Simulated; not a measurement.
# C3H5N: trial inputs and their diagnosis

Aim: try 3 inputs for C3H5N as typed, read how each ends, and find what has to change.

Method: the settings change from run to run; program: unnamed code, Gaussian basis.

## 1. The geometry

An earlier PBE0-D4 in a triple-zeta def2 set relaxation fixed the geometry.

SMILES `C=C=NC`, 9 atoms, charge 0, spin multiplicity 1.

Atoms are counted from 1 here; the program's logs count them from 0.

Bond lengths: C1–C2 1.308 Å, C1–H5 1.082 Å, C1–H6 1.082 Å, C2–N3 1.211 Å, N3–C4 1.447 Å, C4–H7 1.091 Å, C4–H8 1.094 Å, C4–H9 1.092 Å. Angles: C2–C1–H5 120.3°, C2–C1–H6 120.3°, H5–C1–H6 119.3°, C1–C2–N3 176.1°, C2–N3–C4 124.1°, N3–C4–H7 108.7°, N3–C4–H8 113.0°, N3–C4–H9 108.7°, H7–C4–H8 109.5°, H7–C4–H9 107.4°, H8–C4–H9 109.4°.

## 2. Try 1

in.yaml

```yaml
crystal:
  periodic: [false, false, false]
  atoms:
    - {symbol: C, position_ang: [-0.106944, 3.554083, -2.190062]}
    - {symbol: C, position_ang: [0.640638, 1.515385, -0.481916]}
    - {symbol: N, position_ang: [1.473077, -0.279831, 1.137796]}
    - {symbol: C, position_ang: [0.007048, -2.904319, 1.690433]}
    - {symbol: H, position_ang: [0.581792, 3.544013, -4.368015]}
    - {symbol: H, position_ang: [-1.407944, 5.273151, -1.435200]}
    - {symbol: H, position_ang: [1.416440, -4.658002, 1.188288]}
    - {symbol: H, position_ang: [-1.949334, -3.118074, 0.479490]}
    - {symbol: H, position_ang: [-0.467859, -3.024402, 3.943070]}
basis:
  gaussian: {orbitals: def2-mTZVP}
hamiltonian: {xc: {name: HF}}
correlation: {method: bccd_t}
```

The run is started by

```
$ dft run in.yaml --threads 2 --pin off --events-out ev --progress --plain --max-ram 4352MiB
```

What it wrote:

```text
Functional definition: HF
  name "HF"
  cite "Fock, Z. Phys. 61, 126 (1930) doi:10.1007/BF01340294"
  parent pbe
  exchange = exact_x
  correlation = 0
857 factors; integrals over basis functions are off by at most 3.5e-4 eV
mean field evaluation 1: about -4573.9205 eV, gradient 8.5e1 eV
mean field evaluation 2: about -4573.9223 eV, gradient 8.5e1 eV
mean field evaluation 4: about -4556.0298 eV, gradient 9.9e1 eV
mean field evaluation 8: about -4603.2712 eV, gradient 1.5e1 eV
mean field evaluation 16: about -4605.5553 eV, gradient 4.0e-1 eV
mean field evaluation 32: about -4605.5970 eV, gradient 8.0e-6 eV
mean field evaluation 64: about -4605.5970 eV, gradient 9.2e-5 eV
mean field evaluation 96: about -4605.4186 eV, gradient 3.6e0 eV
mean field evaluation 128: about -4603.3659 eV, gradient 2.0e1 eV
mean field evaluation 160: about -4601.0971 eV, gradient 1.2e1 eV
mean field evaluation 192: about -4605.5440 eV, gradient 3.2e-2 eV
mean field evaluation 224: about -4597.7536 eV, gradient 2.0e1 eV
mean field evaluation 256: about -4602.1210 eV, gradient 2.7e0 eV
mean field evaluation 288: about -4601.6406 eV, gradient 1.0e1 eV
mean field evaluation 320: about -4599.4633 eV, gradient 4.5e0 eV
mean field evaluation 352: about -4604.2597 eV, gradient 3.6e-1 eV
mean field evaluation 384: about -4597.3243 eV, gradient 1.5e1 eV
mean field evaluation 416: about -4586.8967 eV, gradient 4.0e1 eV
mean field evaluation 448: about -4605.3455 eV, gradient 2.6e0 eV
mean field evaluation 480: about -4605.5433 eV, gradient 1.7e-3 eV
mean field evaluation 512: about -4602.6702 eV, gradient 1.8e0 eV
mean field evaluation 544: about -4602.6979 eV, gradient 2.0e0 eV
mean field evaluation 576: about -4605.5432 eV, gradient 1.5e-2 eV
mean field evaluation 608: about -4601.0121 eV, gradient 7.3e-1 eV
mean field evaluation 640: about -4604.8808 eV, gradient 6.3e-4 eV
mean field evaluation 672: about -4604.9769 eV, gradient 1.9e0 eV
mean field evaluation 704: about -4602.8255 eV, gradient 5.8e0 eV
mean field evaluation 736: about -4603.4853 eV, gradient 5.4e0 eV
mean field evaluation 768: about -4603.7196 eV, gradient 1.1e0 eV
mean field evaluation 800: about -4603.9438 eV, gradient 2.0e0 eV
mean field -4605.59699347 eV, -169.2525677243 hartree, gradient 8.0e-6 eV, S^2 0.000000; 18 other end points of the search recorded, 0 dependent functions left out; unrestricted orbitals would lower it
mean field evaluation 832: about -4606.1943 eV, gradient 8.7e0 eV
mean field evaluation 864: about -4595.6686 eV, gradient 4.2e1 eV
mean field evaluation 896: about -4605.5970 eV, gradient 5.1e-3 eV
mean field evaluation 928: about -4623.0191 eV, gradient 5.4e-2 eV
mean field evaluation 960: about -4623.0331 eV, gradient 2.3e-4 eV
mean field evaluation 992: about -4622.4230 eV, gradient 1.2e-2 eV
mean field evaluation 1024: about -4625.2433 eV, gradient 3.0e-2 eV
mean field evaluation 1056: about -4573.8598 eV, gradient 6.0e1 eV
mean field evaluation 1088: about -4605.5970 eV, gradient 2.9e-4 eV
mean field evaluation 1120: about -4625.2433 eV, gradient 5.1e-2 eV
mean field evaluation 1152: about -4624.8295 eV, gradient 1.9e0 eV
mean field evaluation 1184: about -4625.1250 eV, gradient 3.8e-1 eV
mean field evaluation 1216: about -4625.2330 eV, gradient 3.6e-1 eV
mean field evaluation 1248: about -4602.6397 eV, gradient 2.2e1 eV
mean field evaluation 1280: about -4610.2610 eV, gradient 1.2e1 eV
mean field evaluation 1312: about -4620.6492 eV, gradient 1.5e1 eV
mean field evaluation 1344: about -4625.2267 eV, gradient 1.6e-1 eV
mean field evaluation 1376: about -4624.3341 eV, gradient 4.4e0 eV
mean field evaluation 1408: about -4625.1897 eV, gradient 2.5e-1 eV
mean field evaluation 1440: about -4625.3372 eV, gradient 7.4e-1 eV
mean field evaluation 1472: about -4625.2349 eV, gradient 2.0e-1 eV
mean field evaluation 1504: about -4623.8021 eV, gradient 9.7e0 eV
mean field evaluation 1536: about -4625.3233 eV, gradient 1.7e0 eV
mean field evaluation 1568: about -4625.2631 eV, gradient 1.7e0 eV
mean field evaluation 1600: about -4625.2792 eV, gradient 2.6e-3 eV
mean field evaluation 1632: about -4601.0127 eV, gradient 3.4e0 eV
determinant -4605.59699347 eV, -169.2525677243 hartree, with singles and doubles -4627.44449301 eV, -170.0554485237 hartree
determinant -4605.54401423 eV, -169.2506207732 hartree, with singles and doubles -4627.50677119 eV, -170.0577372044 hartree
determinant -4605.54397789 eV, -169.2506194375 hartree, with singles and doubles -4627.50645163 eV, -170.0577254610 hartree
determinant -4605.54325966 eV, -169.2505930431 hartree, with singles and doubles -4627.48317288 eV, -170.0568699827 hartree
determinant -4605.52335310 eV, -169.2498614907 hartree, with singles and doubles -4627.27502204 eV, -170.0492205802 hartree
determinant -4605.20389663 eV, -169.2381216819 hartree, with singles and doubles -4626.78775474 eV, -170.0313138372 hartree
determinant -4604.88077431 eV, -169.2262471556 hartree, with singles and doubles -4626.55542600 eV, -170.0227759136 hartree
determinant -4602.72812105 eV, -169.1471386075 hartree, with singles and doubles -4624.15381200 eV, -169.9345182270 hartree
determinant -4602.37985829 eV, -169.1343401869 hartree, with singles and doubles -4623.78450096 eV, -169.9209462967 hartree
determinant -4602.24724202 eV, -169.1294666289 hartree, with singles and doubles -4627.17085863 eV, -170.0453926457 hartree
```

It took 1.8 min on 2 threads of Arm Neoverse V2, shared host.

**Diagnosis.** Time ran out. The geometry is stretched to more than twice its size. The shortest distance is 2.28 Å (C1–H6), against 1.08 Å in the relaxed molecule. Its coordinates are also moved off the relaxed structure. Fix: use the relaxed coordinates.

## 3. Try 2

in.yaml

```yaml
crystal:
  periodic: [false, false, false]
  atoms:
    - {symbol: C, position_ang: [-0.050636, 1.682804, -1.036961]}
    - {symbol: C, position_ang: [0.303333, 0.717512, -0.228180]}
    - {symbol: N, position_ang: [0.697480, -0.132496, 0.538729]}
    - {symbol: C, position_ang: [0.003337, -1.375151, 0.800394]}
    - {symbol: H, position_ang: [0.275470, 1.678036, -2.068189]}
    - {symbol: H, position_ang: [-0.666640, 2.496757, -0.679545]}
    - {symbol: H, position_ang: [0.670663, -2.205493, 0.562636]}
    - {symbol: H, position_ang: [-0.922980, -1.476361, 0.227031]}
    - {symbol: H, position_ang: [-0.221524, -1.432009, 1.866984]}
basis:
  gaussian: {orbitals: pcseg-2}
total_charge: 1
magnetization: {spin_polarized: true, initial_magnetization: 1}
hamiltonian: {xc: {name: HF}}
correlation: {method: mp2, frozen_orbitals: {C: 0}}
output: {forces: true}
```

The command is unchanged.

What it wrote:

```text
Functional definition: HF
  name "HF"
  cite "Fock, Z. Phys. 61, 126 (1930) doi:10.1007/BF01340294"
  parent pbe
  exchange = exact_x
  correlation = 0
Error: "frozen_orbitals" has no count for N
```

Wall time 0.05 s (2 threads of Arm Neoverse V2, shared host).

**Diagnosis.** The program refused the input. Frozen orbitals are typed for one element alone, and the program wants a count for each. It also asks for charge 1 and multiplicity 2, another species or state than the molecule above. To mend it, leave frozen_orbitals out, or give every element a count that its core really has, and set charge and spin to those of the species named.

## 4. Try 3

in.yaml

```yaml
crystal:
  periodic: [false, false, false]
  atoms:
    - {symbol: C, position_ang: [-0.030382, 1.177963, -0.622177]}
    - {symbol: C, position_ang: [0.182000, 0.430507, -0.159726]}
    - {symbol: N, position_ang: [0.488236, -0.079497, 0.377110]}
    - {symbol: C, position_ang: [0.002002, -0.825091, 0.480237]}
    - {symbol: H, position_ang: [0.192829, 1.174626, -1.240913]}
    - {symbol: H, position_ang: [-0.399984, 1.747730, -0.475682]}
    - {symbol: H, position_ang: [0.469464, -1.543845, 0.337582]}
    - {symbol: H, position_ang: [-0.553788, -0.885816, 0.136219]}
    - {symbol: H, position_ang: [-0.132915, -1.002406, 1.120190]}
basis:
  gaussian: {orbitals: cc-pVDZ}
total_charge: 1
magnetization: {spin_polarized: true, initial_magnetization: 1}
hamiltonian: {xc: {name: HF}}
correlation: {method: mp2}
output: {forces: true}
```

Same command.

What it wrote, cut to the lines that bear on the results:

```text
Functional definition: HF
  name "HF"
  cite "Fock, Z. Phys. 61, 126 (1930) doi:10.1007/BF01340294"
  parent pbe
[...]
745 factors; integrals over basis functions are off by at most 2.8e-4 eV
[...]
mean field -4552.06186839 eV, -167.2851881650 hartree, gradient 1.8e-6 eV, S^2 0.778582; 1 other end points of the search recorded, 0 dependent functions left out
4 core orbitals not correlated: weight in the atoms' cores, before any rotation towards them, 1.000 or more for the frozen orbitals, at most 0.000 for the correlated occupied ones
reference -4552.06186839 eV, -167.2851881650 hartree; 11, 10 occupied and 66, 67 virtual orbitals, 745 factors
second order -12.22395149 eV of doubles, -0.00000000 eV of singles
[...]
Total energy: -4564.28581988 eV, -167.7344100964 hartree
Atom 0 at    -0.030382     1.177963    -0.622177 Å, force   -19.236273    37.789226    -6.911893 eV/Å
Atom 1 at     0.182000     0.430507    -0.159726 Å, force   -26.438009    40.781887   -53.813214 eV/Å
Atom 2 at     0.488236    -0.079497     0.377110 Å, force   109.426328   -12.161422    84.587263 eV/Å
Atom 3 at     0.002002    -0.825091     0.480237 Å, force     1.499461   -70.917928     7.194789 eV/Å
Atom 4 at     0.192829     1.174626    -1.240913 Å, force    20.905778     1.750103   -58.887795 eV/Å
Atom 5 at    -0.399984     1.747730    -0.475682 Å, force   -26.388555    40.453679    10.920247 eV/Å
Atom 6 at     0.469464    -1.543845     0.337582 Å, force     7.184163   -14.329443    -3.205720 eV/Å
Atom 7 at    -0.553788    -0.885816     0.136219 Å, force   -53.869418    -8.247448   -31.818596 eV/Å
Atom 8 at    -0.132915    -1.002406     1.120190 Å, force   -13.083475   -15.118653    51.934918 eV/Å
Dipole moment:     0.025455     0.041075    -0.031791 e Å
```

Wall time 1.5 s (2 threads of Arm Neoverse V2, shared host).

**Diagnosis.** It ended without an error, which proves nothing about the input. The geometry is squeezed well below its size. The shortest distance is 0.66 Å (C4–H8), against 1.08 Å in the relaxed molecule. It also asks for charge 1 and multiplicity 2, another species or state than the molecule above. Its energy is no property of the relaxed molecule. Cure: use the relaxed coordinates, and set charge and spin to those of the species named.

## 5. Summary

```
try               level      ended                                                                                    cause     time
  1  BCCD(T)/def2-mTZVP    timeout                                    the geometry is stretched to more than twice its size  1.8 min
  2         MP2/pcseg-2    refused  frozen orbitals are typed for one element alone, and the program wants a count for each   0.05 s
  3         MP2/cc-pVDZ  converged                                             the geometry is squeezed well below its size    1.5 s
```

**Reading.** 1 timeout, 1 refused, 1 converged. A refusal costs next to no computing time. The dangerous case is the input that converges on a wrong geometry, charge, spin, basis or grid: often only a look at the input shows it.
